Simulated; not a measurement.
**C₄H₅N: one molecule under many settings**

Aim: run C₄H₅N under a spread of inputs, and see what each costs and gives.

Method: the settings change from run to run; program: unnamed code, Gaussian basis.

### 1 The molecule

The geometry comes from an earlier relaxation with PBE0-D4 in a triple-zeta def2 set; it is a stationary point, not always the lowest conformer.

SMILES `C/C=C/C#N`, 10 atoms, charge 0, spin multiplicity 1.

Atoms are counted from 1 here; the program's logs count them from 0.

Bond lengths: C1–C2 1.483 Å, C1–H6 1.094 Å, C1–H7 1.091 Å, C1–H8 1.094 Å, C2–C3 1.333 Å, C2–H9 1.087 Å, C3–C4 1.421 Å, C3–H10 1.086 Å, C4–N5 1.152 Å. Angles: C2–C1–H6 110.5°, C2–C1–H7 111.9°, C2–C1–H8 110.5°, H6–C1–H7 108.6°, H6–C1–H8 106.4°, H7–C1–H8 108.6°, C1–C2–C3 124.4°, C1–C2–H9 117.2°, C3–C2–H9 118.4°, C2–C3–C4 122.6°, C2–C3–H10 121.2°, C4–C3–H10 116.2°, C3–C4–N5 179.0°.

### 2 B2PLYP/def2-SVP

Options: charge +1, multiplicity 2.

File in.yaml:

```yaml
crystal:
  periodic: [false, false, false]
  atoms:
    - {symbol: C, position_ang: [-0.595275, -1.313657, 0.534024]}
    - {symbol: C, position_ang: [-0.179579, 0.100495, 0.373715]}
    - {symbol: C, position_ang: [0.498587, 0.572211, -0.673076]}
    - {symbol: C, position_ang: [0.877417, 1.936798, -0.786870]}
    - {symbol: N, position_ang: [1.193588, 3.039548, -0.897437]}
    - {symbol: H, position_ang: [-1.683020, -1.384776, 0.631451]}
    - {symbol: H, position_ang: [-0.279869, -1.929072, -0.309448]}
    - {symbol: H, position_ang: [-0.173870, -1.735574, 1.451711]}
    - {symbol: H, position_ang: [-0.450514, 0.791247, 1.168018]}
    - {symbol: H, position_ang: [0.792525, -0.077230, -1.492098]}
basis:
  gaussian: {orbitals: def2-SVP}
total_charge: 1
magnetization: {spin_polarized: true, initial_magnetization: 1}
hamiltonian: {xc: {name: B2PLYP}}
output: {forces: true}
```

Started as:

```
> dft run in.yaml --threads 4 --pin off --events-out ev --progress --plain --max-ram 10444MiB
```

Output:

```text
Functional definition: B2PLYP
  name "B2PLYP"
  cite "Grimme, J. Chem. Phys. 124, 034108 (2006) doi:10.1063/1.2148954"
  cite "Becke, Phys. Rev. A 38, 3098 (1988) doi:10.1103/PhysRevA.38.3098"
  cite "Lee, Yang & Parr, Phys. Rev. B 37, 785 (1988) doi:10.1103/PhysRevB.37.785"
  parameter a = 0.53
  parameter c = 0.27
  exchange = (1 - a)*b88_x + a*exact_x
  correlation = (1 - c)*lyp_c + c*(mp2_os + mp2_ss)
985 factors; integrals over basis functions are off by at most 1.2e-3 eV
mean field evaluation 1: about -5687.3167 eV, gradient 3.1e1 eV
mean field evaluation 2: about -5687.3159 eV, gradient 3.1e1 eV
mean field evaluation 4: about -5691.7023 eV, gradient 9.6e0 eV
mean field evaluation 8: about -5692.1423 eV, gradient 3.8e-1 eV
mean field evaluation 16: about -5692.1498 eV, gradient 4.4e-3 eV
mean field -5692.14977456 eV, -209.1826459374 hartree, gradient 4.9e-6 eV, S^2 0.790777; 0 other end points of the search recorded, 0 dependent functions left out
5 core orbitals not correlated: weight in the atoms' cores, before any rotation towards them, 1.000 or more for the frozen orbitals, at most 0.000 for the correlated occupied ones
reference -5692.14991205 eV, -209.1826509902 hartree; 13, 12 occupied and 77, 78 virtual orbitals, 985 factors
second order -21.52245743 eV of doubles, -0.00000000 eV of singles
the calculation of the forces begins
Total energy: -5697.96097556 eV, -209.3962036351 hartree
Atom 0 at    -0.595275    -1.313657     0.534024 Å, force     0.706743     0.751587    -0.977982 eV/Å
Atom 1 at    -0.179579     0.100495     0.373715 Å, force    -2.444589    -2.358953     3.491878 eV/Å
Atom 2 at     0.498587     0.572211    -0.673076 Å, force     2.286999     2.318223    -3.219093 eV/Å
Atom 3 at     0.877417     1.936798    -0.786870 Å, force    -1.016908    -3.555609     0.351549 eV/Å
Atom 4 at     1.193588     3.039548    -0.897437 Å, force     0.811608     2.869595    -0.267043 eV/Å
Atom 5 at    -1.683020    -1.384776     0.631451 Å, force    -0.469090     0.108551     0.280971 eV/Å
Atom 6 at    -0.279869    -1.929072    -0.309448 Å, force     0.062499    -0.136623    -0.173854 eV/Å
Atom 7 at    -0.173870    -1.735574     1.451711 Å, force     0.036987    -0.008582     0.555885 eV/Å
Atom 8 at    -0.450514     0.791247     1.168018 Å, force    -0.105526     0.241897     0.297721 eV/Å
Atom 9 at     0.792525    -0.077230    -1.492098 Å, force     0.131278    -0.230087    -0.340031 eV/Å
Dipole moment:    -0.318927    -0.827617     0.233151 e Å
```

Run time: 5.5 s. Hardware: 4 threads of Intel Xeon Platinum 8488C, shared host.

Largest force 4.872 eV/Å, ⟨S²⟩ 0.791.

### 3 RPA/def2-SVPD

This run has a grid of angular degree 11, correlated electrons set to all.

Edit in.yaml of step 2 so:

```diff
@@ -14,6 +14,4 @@
 basis:
-  gaussian: {orbitals: def2-SVP}
-total_charge: 1
-magnetization: {spin_polarized: true, initial_magnetization: 1}
-hamiltonian: {xc: {name: B2PLYP}}
-output: {forces: true}
+  gaussian: {orbitals: def2-SVPD, final_grid: {core_spheres: 5, valence_spheres: 4, degree: 11}}
+hamiltonian: {xc: {name: HF}}
+correlation: {method: rpa, electrons: all}
```

Same command.

Output:

```text
Functional definition: HF
  name "HF"
  cite "Fock, Z. Phys. 61, 126 (1930) doi:10.1007/BF01340294"
  parent pbe
  exchange = exact_x
  correlation = 0
1401 factors; integrals over basis functions are off by at most 1.0e-3 eV
mean field evaluation 1: about -5673.9721 eV, gradient 3.4e1 eV
mean field evaluation 2: about -5674.4903 eV, gradient 3.4e1 eV
mean field evaluation 4: about -5677.7385 eV, gradient 5.6e0 eV
mean field evaluation 8: about -5677.8450 eV, gradient 2.8e-1 eV
mean field -5677.84545602 eV, -208.6569719269 hartree, gradient 4.7e-6 eV, S^2 0.000000; 0 other end points of the search recorded, 0 dependent functions left out; unrestricted orbitals would lower it
mean field evaluation 16: about -5677.6890 eV, gradient 1.5e0 eV
reference -5677.84545602 eV, -208.6569719269 hartree; 18, 18 occupied and 122, 122 virtual orbitals, 1401 factors
Total energy: -5700.10007214 eV, -209.4748139845 hartree
```

It took 2.3 s on 4 threads of Intel Xeon Platinum 8488C, shared host.

### 4 B2PLYP/def2-SVP

Edit in.yaml of step 3 so:

```diff
@@ -14,4 +14,3 @@
 basis:
-  gaussian: {orbitals: def2-SVPD, final_grid: {core_spheres: 5, valence_spheres: 4, degree: 11}}
-hamiltonian: {xc: {name: HF}}
-correlation: {method: rpa, electrons: all}
+  gaussian: {orbitals: def2-SVP}
+hamiltonian: {xc: {name: B2PLYP}}
```

The command is unchanged.

Output:

```text
Functional definition: B2PLYP
  name "B2PLYP"
  cite "Grimme, J. Chem. Phys. 124, 034108 (2006) doi:10.1063/1.2148954"
  cite "Becke, Phys. Rev. A 38, 3098 (1988) doi:10.1103/PhysRevA.38.3098"
  cite "Lee, Yang & Parr, Phys. Rev. B 37, 785 (1988) doi:10.1103/PhysRevB.37.785"
  parameter a = 0.53
  parameter c = 0.27
  exchange = (1 - a)*b88_x + a*exact_x
  correlation = (1 - c)*lyp_c + c*(mp2_os + mp2_ss)
985 factors; integrals over basis functions are off by at most 1.2e-3 eV
mean field evaluation 1: about -5697.2316 eV, gradient 4.1e1 eV
mean field evaluation 2: about -5697.9104 eV, gradient 4.0e1 eV
mean field evaluation 4: about -5701.5911 eV, gradient 1.1e1 eV
mean field evaluation 8: about -5701.8797 eV, gradient 5.6e-1 eV
mean field evaluation 16: about -5701.8806 eV, gradient 3.3e-4 eV
mean field -5701.88060680 eV, -209.5402474265 hartree, gradient 9.3e-6 eV, S^2 0.000000; 0 other end points of the search recorded, 0 dependent functions left out
5 core orbitals not correlated: weight in the atoms' cores, before any rotation towards them, 1.000 or more for the frozen orbitals, at most 0.000 for the correlated occupied ones
reference -5701.88075566 eV, -209.5402528970 hartree; 13, 13 occupied and 77, 77 virtual orbitals, 985 factors
second order -23.03410853 eV of doubles, -0.00000000 eV of singles
Total energy: -5708.09996496 eV, -209.7688046233 hartree
```

Wall time 1.4 s (4 threads of Intel Xeon Platinum 8488C, shared host).

### 5 B97M-V/aug-pcseg-2

Edit in.yaml of step 4 so:

```diff
@@ -14,3 +14,3 @@
 basis:
-  gaussian: {orbitals: def2-SVP}
-hamiltonian: {xc: {name: B2PLYP}}
+  gaussian: {orbitals: aug-pcseg-2}
+hamiltonian: {xc: {name: B97M-V}}
```

Launched as before.

Output:

```text
Functional definition: B97M-V
  name "B97M-V"
  cite "Mardirossian & Head-Gordon, J. Chem. Phys. 142, 074111 (2015) doi:10.1063/1.4907719"
  cite "Becke, J. Chem. Phys. 107, 8554 (1997) doi:10.1063/1.475007"
  cite "Vydrov & Van Voorhis, J. Chem. Phys. 133, 244103 (2010) doi:10.1063/1.3521275"
  # Of w^i u^j: cxij and so on, Table III.
  parameter cx00 = 1.000
  parameter cx01 = 1.308
  parameter cx02 = 1.901
  parameter cx10 = 0.416
  parameter cx11 = 3.070
  parameter css00 = 1.000
  parameter css02 = -1.855
  parameter css10 = -5.668
  parameter css32 = -20.497
  parameter css42 = -20.364
  parameter cos00 = 1.000
  parameter cos01 = 1.573
  parameter cos03 = -6.298
  parameter cos10 = 2.535
  parameter cos32 = -6.427
  parameter b = 6.0
  parameter c = 0.01
  gx(w, u) = cx00 + cx01*u + cx02*u^2 + (cx10 + cx11*u)*w
  gss(w, u) = css00 + css02*u^2 + css10*w + (css32*w^3 + css42*w^4)*u^2
  gos(w, u) = cos00 + cos01*u + cos03*u^3 + cos10*w + cos32*w^3*u^2
  exchange = spin_sum(e_x_unif_s*gx(b97_w, b97_u_x))
  correlation = spin_sum(e_c_pw_mod_same_spin*gss(b97_w, b97_u_same))
      + integral(e_c_pw_mod_opposite_spin*gos(b97_w_opposite, b97_u_opposite)) + vv10(b, c)
1297 factors; their error is unknown
mean field evaluation 1: about -5709.8178 eV, gradient 6.7e1 eV
mean field evaluation 2: about -5704.8255 eV, gradient 7.8e1 eV
mean field evaluation 4: about -5720.2294 eV, gradient 8.6e0 eV
mean field evaluation 8: about -5720.3953 eV, gradient 6.4e-2 eV
mean field evaluation 16: about -5720.3242 eV, gradient 1.3e-4 eV
mean field -5720.32417100 eV, -210.2180359093 hartree, gradient 3.8e-5 eV, S^2 0.000000; 0 other end points of the search recorded, 0 dependent functions left out
reference -5720.32427303 eV, -210.2180396587 hartree; 18, 18 occupied and 327, 327 virtual orbitals, 1297 factors
Total energy: -5720.32427303 eV, -210.2180396587 hartree
```

Wall time 9 s (4 threads of Intel Xeon Platinum 8488C, shared host).

### 6 CCSD/STO-3G

This run has correlated electrons set to outside_noble_gas.

Edit in.yaml of step 5 so:

```diff
@@ -14,3 +14,4 @@
 basis:
-  gaussian: {orbitals: aug-pcseg-2}
-hamiltonian: {xc: {name: B97M-V}}
+  gaussian: {orbitals: STO-3G}
+hamiltonian: {xc: {name: HF}}
+correlation: {method: ccsd, electrons: outside_noble_gas}
```

Launched as before.

Output:

```text
Functional definition: HF
  name "HF"
  cite "Fock, Z. Phys. 61, 126 (1930) doi:10.1007/BF01340294"
  parent pbe
  exchange = exact_x
  correlation = 0
417 factors; integrals over basis functions are off by at most 5.4e-5 eV
mean field evaluation 1: about -5607.4904 eV, gradient 3.4e1 eV
mean field evaluation 2: about -5607.6354 eV, gradient 3.4e1 eV
mean field evaluation 4: about -5611.2973 eV, gradient 2.8e0 eV
mean field evaluation 8: about -5611.3367 eV, gradient 1.3e-2 eV
mean field evaluation 16: about -5611.1584 eV, gradient 2.9e0 eV
mean field -5611.33413362 eV, -206.2127259116 hartree, gradient 1.6e-6 eV, S^2 0.000000; 0 other end points of the search recorded, 0 dependent functions left out; unrestricted orbitals would lower it
5 core orbitals not correlated: weight in the atoms' cores, before any rotation towards them, 1.000 or more for the frozen orbitals, at most 0.000 for the correlated occupied ones
reference -5611.33413362 eV, -206.2127259116 hartree; 13, 13 occupied and 12, 12 virtual orbitals, 417 factors
second order -8.56111571 eV of doubles, -0.00000000 eV of singles
cycle   1  -9.25785859 eV  change   -7.0e-1 eV  update   9.0e-2
cycle   2  -9.80540827 eV  change   -5.5e-1 eV  update   3.9e-2
cycle   3  -9.94439540 eV  change   -1.4e-1 eV  update   1.6e-2
cycle   4  -9.96194624 eV  change   -1.8e-2 eV  update   5.5e-3
cycle   5  -9.96509283 eV  change   -3.1e-3 eV  update   1.8e-3
cycle   6  -9.96437045 eV  change    7.2e-4 eV  update   7.3e-4
cycle   7  -9.96411267 eV  change    2.6e-4 eV  update   3.6e-4
cycle   8  -9.96448232 eV  change   -3.7e-4 eV  update   1.2e-4
cycle   9  -9.96451360 eV  change   -3.1e-5 eV  update   3.4e-5
cycle  10  -9.96448521 eV  change    2.8e-5 eV  update   1.3e-5
Total energy: -5621.29861883 eV, -206.5789139889 hartree
```

Wall time 0.35 s (4 threads of Intel Xeon Platinum 8488C, shared host).

T1 0.006.

(Part 1 of 2 ends here.)
